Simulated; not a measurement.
InSb:
```
CELL_PARAMETERS angstrom
      0.00000     3.22497     3.22497
      3.22497     0.00000     3.22497
      3.22497     3.22497     0.00000
ATOMIC_POSITIONS crystal
  In 0.00000 0.00000 0.00000
  Sb 0.75000 0.75000 0.75000
```

Relaxed with LDA. Special points in fractions of this cell's reciprocal vectors: Γ (0.000, 0.000, 0.000); X (0.500, 0.000, 0.500); U (0.625, 0.250, 0.625); K (0.375, 0.375, 0.750); L (0.500, 0.500, 0.500); W (0.500, 0.250, 0.750).

Problem. List the band energies nearest the Fermi level at these points for LDA (plane waves, PAW).

Solution. In eV from the Fermi level; about four levels below and three above (degenerate sets whole), none deeper than 8.9 eV; points with the same levels are listed once.

```csv
k,below,above
Γ,-0.36 -0.02 -0.02 -0.02,2.92 2.92 2.92
X,-8.89 -6.05 -2.33 -2.33,1.22 1.23 8.14 8.14
U,-5.91 -3.21 -1.98,1.51 3.64 6.21
L,-5.75 -1.04 -1.04,0.41 3.78 3.78
W,-8.85 -5.94 -2.95 -2.82,3.46 3.92 4.16
```

Space group F-43m (zinc blende). The cell was relaxed with LDA under the symmetry of its start; of distortions, only those at the zone centre were tested. The measured gap is 0.26 eV (E0, Γ; static lattice; as given in arXiv:2302.06325), which this level misses. The Fermi level of a semimetal is unsure by some 0.05 eV on such meshes. Spin–orbit coupling is left out wherever it is not named.

Potentials: the earlier of the program's two PAW sets. The files were generated under PBE; for other functionals the program regenerates the frozen cores, and for LDA and PBEsol the local potential too.
